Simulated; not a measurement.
According to PBEsol in a plane-wave PAW code, SiNi3 in the Cu3Au type structure (Pm-3m) relaxes to a = 3.461 Å. Si has 12 nearest neighbours from 2.45 Å (cuboctahedral); Ni has 12 nearest neighbours from 2.45 Å (cuboctahedral). Its formation energy from the elements is -0.53 eV/atom, with no fitted shifts.

Electronic character: metallic (no gap). The magnetic state found is non-magnetic (starting moments vanished).

An equation-of-state fit gives a bulk modulus of 240 GPa. The relaxed-ion elastic constants in GPa are C11 = 360, C12 = 181, C44 = 148. The elastic constants imply a Debye temperature near 585 K. The highest mode at Γ lies at 41.8 meV.

Measured, for comparison: a (Å) 3.510 [temperature not stated; as given in Metallic Nickel Silicides: Experiments and Theory for NiSi and First Principles Calculations for Other Phases, arXiv:1602.05840] against 3.461. The calculation is for a static lattice.

The cell was relaxed with PBEsol under the symmetry of its start; of distortions, only those at the zone centre were tested. The workflow began spin-polarised and lost its moments. As this level gives no gap, shear constants depend on the k-mesh and smearing (Fermi–Dirac, 0.1 eV here). The references are the lowest solids computed at this level, not always the standard phases.

Potentials: the later of the program's two PAW sets.
